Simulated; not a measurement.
# SiH2 (triplet): correlated methods under varied settings at distance Si1–H2 = 2.069 Å

Aim: run SiH2 (triplet) at one geometry under a spread of methods and options, and see what each costs and gives.

The runs use an electronic-structure code, Gaussian basis; the settings change from run to run.

17 further runs of the same task are left out: 14 that didn't finish, 3 set aside as unsound or not needed.

## Step 1: The system

The geometry derives from a PBE0/def2-TZVP stationary point (not a proven minimum). One bond is set to the value named and the two fragments are kept rigid.

3 atoms, charge 0, spin multiplicity 3.

Atoms are counted from 1 here; the program's logs count them from 0.

Bond lengths: Si1–H3 1.486 Å.

## Step 2: HF/def2-mTZVP

The input, in.yaml:

```yaml
crystal:
  periodic: [false, false, false]
  atoms:
    - {symbol: Si, position_ang: [0.000000, -0.060692, 0.016793]}
    - {symbol: H, position_ang: [0.000000, 0.994190, -1.763090]}
    - {symbol: H, position_ang: [0.000000, 0.696960, 1.295167]}
basis:
  gaussian: {orbitals: def2-mTZVP}
magnetization: {spin_polarized: false, initial_magnetization: 2}
hamiltonian: {xc: hf}
scf: {lower_state_search: off}
output: {forces: true, orbitals: {seedname: orbitals}}
```

Run with:

```sh
$ dft run in.yaml --threads 1 --pin off --events-out ev --progress --plain --max-ram 2393MiB
```

The program printed:

```text
Functional definition: HF
  name "HF"
  cite "Fock, Z. Phys. 61, 126 (1930) doi:10.1007/BF01340294"
  parent pbe
  exchange = exact_x
  correlation = 0
these checks for a lower state are left out or cut short: stability, starts, cluster_reference, orbital_swaps, neighbouring_geometries, increment
255 factors; integrals over basis functions are off by at most 6.9e-4 eV
mean field evaluation 1: about -7889.2165 eV, gradient 6.8e0 eV
mean field evaluation 2: about -7889.2167 eV, gradient 6.8e0 eV
mean field evaluation 4: about -7889.8282 eV, gradient 1.0e0 eV
mean field evaluation 8: about -7889.8583 eV, gradient 4.5e-3 eV
mean field -7889.85831435 eV, -289.9469451142 hartree, gradient 5.7e-6 eV, S^2 2.000000; 0 other end points of the search recorded, 0 dependent functions left out
the calculation of the forces begins
reference -7889.85831435 eV, -289.9469451142 hartree; 9, 7 occupied and 19, 21 virtual orbitals, 255 factors
Total energy: -7889.85831435 eV, -289.9469451142 hartree
Atom 0 at     0.000000    -0.060692     0.016793 Å, force    -0.000000     1.865280    -2.890863 eV/Å
Atom 1 at     0.000000     0.994190    -1.763090 Å, force    -0.000000    -1.801492     3.144469 eV/Å
Atom 2 at     0.000000     0.696960     1.295167 Å, force     0.000000    -0.063789    -0.253606 eV/Å
Dipole moment:    -0.000000    -0.184299     0.192178 e Å
Checks for a lower state left out: stability, starts, cluster_reference, orbital_swaps, neighbouring_geometries, increment
```

Run time: 0.12 s. Hardware: 1 thread of Arm Neoverse V2, shared host.

## Step 3: HF/cc-pVDZ

in.yaml, as its differences from that of step 2:

```diff
@@ -7,6 +7,5 @@
 basis:
-  gaussian: {orbitals: def2-mTZVP}
-magnetization: {spin_polarized: false, initial_magnetization: 2}
+  gaussian: {orbitals: cc-pVDZ}
+magnetization: {spin_polarized: true, initial_magnetization: 2}
 hamiltonian: {xc: hf}
-scf: {lower_state_search: off}
 output: {forces: true, orbitals: {seedname: orbitals}}
```

Same command.

The program printed (excerpt; [...] marks lines left out):

```text
Functional definition: HF
  name "HF"
  cite "Fock, Z. Phys. 61, 126 (1930) doi:10.1007/BF01340294"
  parent pbe
[...]
273 factors; integrals over basis functions are off by at most 1.4e-3 eV
[...]
mean field -7890.12894587 eV, -289.9568906392 hartree, gradient 2.1e-5 eV, S^2 2.089363; 0 other end points of the search recorded, 0 dependent functions left out
[...]
reference -7890.12894587 eV, -289.9568906392 hartree; 9, 7 occupied and 19, 21 virtual orbitals, 273 factors
Total energy: -7890.12894587 eV, -289.9568906392 hartree
Atom 0 at     0.000000    -0.060692     0.016793 Å, force     0.000000     1.163180    -2.412417 eV/Å
Atom 1 at     0.000000     0.994190    -1.763090 Å, force    -0.000000    -1.306521     2.290904 eV/Å
Atom 2 at     0.000000     0.696960     1.295167 Å, force    -0.000000     0.143342     0.121514 eV/Å
Dipole moment:     0.000000    -0.090899     0.136724 e Å
```

Run time: 0.15 s. Hardware: 1 thread of Arm Neoverse V2, shared host.

From the report: ⟨S²⟩ of the determinant 2.089 (pure triplet: 2.00).

## Step 4: MP2 on UHF/6-31G

in.yaml, as its differences from that of step 3:

```diff
@@ -7,5 +7,5 @@
 basis:
-  gaussian: {orbitals: cc-pVDZ}
+  gaussian: {orbitals: 6-31G}
 magnetization: {spin_polarized: true, initial_magnetization: 2}
-hamiltonian: {xc: hf}
-output: {forces: true, orbitals: {seedname: orbitals}}
+correlation: {method: mp2, electrons: outside_noble_gas}
+accuracy: high
```

Launched as before.

The program printed:

```text
Functional definition: HF
  name "HF"
  cite "Fock, Z. Phys. 61, 126 (1930) doi:10.1007/BF01340294"
  parent pbe
  exchange = exact_x
  correlation = 0
345 factors; integrals over basis functions are off by at most 2.8e-9 eV
mean field evaluation 1: about -7888.4834 eV, gradient 4.7e0 eV
mean field evaluation 2: about -7888.4850 eV, gradient 4.7e0 eV
mean field evaluation 4: about -7888.9358 eV, gradient 7.7e-1 eV
mean field evaluation 8: about -7888.9682 eV, gradient 1.4e-1 eV
mean field evaluation 16: about -7888.9719 eV, gradient 2.9e-8 eV
mean field -7888.97188609 eV, -289.9143694768 hartree, gradient 2.9e-8 eV, S^2 2.075790; 2 other end points of the search recorded, 0 dependent functions left out
5 core orbitals not correlated: weight in the atoms' cores, before any rotation towards them, 1.000 or more for the frozen orbitals, at most 0.000 for the correlated occupied ones
reference -7888.97188609 eV, -289.9143694768 hartree; 4, 2 occupied and 8, 10 virtual orbitals, 345 factors
second order -0.97998206 eV of doubles, -0.00000000 eV of singles
Total energy: -7889.95186816 eV, -289.9503831533 hartree
```

Run time: 0.15 s. Hardware: 1 thread of Arm Neoverse V2, shared host.

From the report: ⟨S²⟩ of the determinant 2.076 (pure triplet: 2.00).

## Step 5: CCSD(T)/6-31G

in.yaml, as its differences from that of step 4:

```diff
@@ -9,3 +9,4 @@
 magnetization: {spin_polarized: true, initial_magnetization: 2}
-correlation: {method: mp2, electrons: outside_noble_gas}
-accuracy: high
+hamiltonian: {xc: {name: B3LYP}, pseudopotentials: {relativity: none}}
+correlation: {method: ccsd_t, electrons: outside_noble_gas}
+output: {forces: true}
```

Launched as before.

The program printed (excerpt; [...] marks lines left out):

```text
Functional definition: B3LYP
  name "B3LYP"
  cite "Stephens, Devlin, Chabalowski & Frisch, J. Phys. Chem. 98, 11623 (1994) doi:10.1021/j100096a001"
  cite "Becke, Phys. Rev. A 38, 3098 (1988) doi:10.1103/PhysRevA.38.3098"
  cite "Lee, Yang & Parr, Phys. Rev. B 37, 785 (1988) doi:10.1103/PhysRevB.37.785"
  cite "Vosko, Wilk & Nusair, Can. J. Phys. 58, 1200 (1980) doi:10.1139/p80-159"
[...]
204 factors; integrals over basis functions are off by at most 2.0e-4 eV
[...]
mean field -7905.47840097 eV, -290.5209727101 hartree, gradient 8.2e-6 eV, S^2 2.006580; 0 other end points of the search recorded, 0 dependent functions left out
5 core orbitals not correlated: weight in the atoms' cores, before any rotation towards them, 1.000 or more for the frozen orbitals, at most 0.000 for the correlated occupied ones
reference -7888.74415907 eV, -289.9060006628 hartree; 4, 2 occupied and 8, 10 virtual orbitals, 204 factors
second order -1.16313174 eV of doubles, -0.11371068 eV of singles
cycle   1  -1.61059411 eV  change   -3.4e-1 eV  update   6.4e-2
[...]
cycle  15  -1.87501600 eV  change    4.2e-7 eV  update   6.0e-7
perturbative correction -0.03042425 eV, -0.0011180705 hartree
[...]
Total energy: -7890.64959931 eV, -289.9760243004 hartree
Atom 0 at     0.000000    -0.060692     0.016793 Å, force    -0.000000     0.826397    -2.790280 eV/Å
Atom 1 at     0.000000     0.994190    -1.763090 Å, force    -0.000000    -1.248041     2.174491 eV/Å
Atom 2 at     0.000000     0.696960     1.295167 Å, force    -0.000000     0.421644     0.615789 eV/Å
Dipole moment:    -0.000000    -0.083680     0.120948 e Å
```

It took 0.84 s on 1 thread of Arm Neoverse V2, shared host.

From the report: ⟨S²⟩ of the determinant 2.007 (pure triplet: 2.00); correlation -1.9054 eV; T1 0.035; largest double amplitude 0.10. The orbitals are Kohn-Sham ones, so correlation energy and T1 don't compare with those on Hartree-Fock orbitals.

## Step 6: CASSCF(6,8)/def2-mTZVP

The input, in.yaml:

```yaml
crystal:
  periodic: [false, false, false]
  atoms:
    - {symbol: Si, position_ang: [0.000000, -0.060692, 0.016793]}
    - {symbol: H, position_ang: [0.000000, 0.994190, -1.763090]}
    - {symbol: H, position_ang: [0.000000, 0.696960, 1.295167]}
basis:
  gaussian: {orbitals: def2-mTZVP}
magnetization: {spin_polarized: false, initial_magnetization: 2}
hamiltonian: {pseudopotentials: {relativity: scalar}}
correlation: {active_space: {window: {electrons: 6, orbitals: 8}}}
```

Same command.

The program printed:

```text
Functional definition: HF
  name "HF"
  cite "Fock, Z. Phys. 61, 126 (1930) doi:10.1007/BF01340294"
  parent pbe
  exchange = exact_x
  correlation = 0
255 factors; integrals over basis functions are off by at most 6.9e-4 eV
mean field evaluation 1: about -7904.0023 eV, gradient 6.8e0 eV
mean field evaluation 2: about -7904.0026 eV, gradient 6.8e0 eV
mean field evaluation 4: about -7904.6104 eV, gradient 1.0e0 eV
mean field evaluation 8: about -7904.6409 eV, gradient 5.1e-3 eV
mean field -7904.64086621 eV, -290.4901938752 hartree, gradient 7.2e-6 eV, S^2 2.000000; 0 other end points of the search recorded, 0 dependent functions left out
reference -7904.64086621 eV, -290.4901938752 hartree; 9, 7 occupied and 19, 21 virtual orbitals, 255 factors
state -7906.25259888 eV, -290.5494239584 hartree
Total energy: -7906.25259888 eV, -290.5494239584 hartree
Relativity: scalar
```

Run time: 5.5 s. Hardware: 1 thread of Arm Neoverse V2, shared host.

From the report: 3,136 determinants; active occupations 1.97, 1.90, 1.00, 1.00, 0.09, 0.03, 0.01, 0.00.

## Step 7: All runs side by side

Where basis and cores are those of an earlier FCI/cc-pVDZ run (-7892.9658 eV), and the state is the same kind, the miss against it is given.

```csv
level,correlated,functions,energy (eV),from FCI (meV),time
HF/def2-mTZVP,,28,-7889.8583,,0.12 s
HF/cc-pVDZ,,28,-7890.1289,2836.9,0.15 s
MP2 on UHF/6-31G,outside noble gas,17,-7889.9519,,0.15 s
CCSD(T)/6-31G (on B3LYP orbitals),outside noble gas,17,-7890.6496,,0.84 s
"CASSCF(6,8)/def2-mTZVP (relativity set)",,28,-7906.2526,,5.5 s
```

## Step 8: Results

```
quantity                                           value
    runs                                               5
quickest                           HF/def2-mTZVP, 0.12 s
 slowest  CASSCF(6,8)/def2-mTZVP (relativity set), 5.5 s
```

Total energies in different bases, with other cores or another treatment of relativity can't be set against each other. CASSCF(6,8)/def2-mTZVP (relativity set) took 46 times as long as HF/def2-mTZVP; the jobs differ in more than the method. Hartree-Fock, CASSCF and CASCI lack dynamic correlation by design.
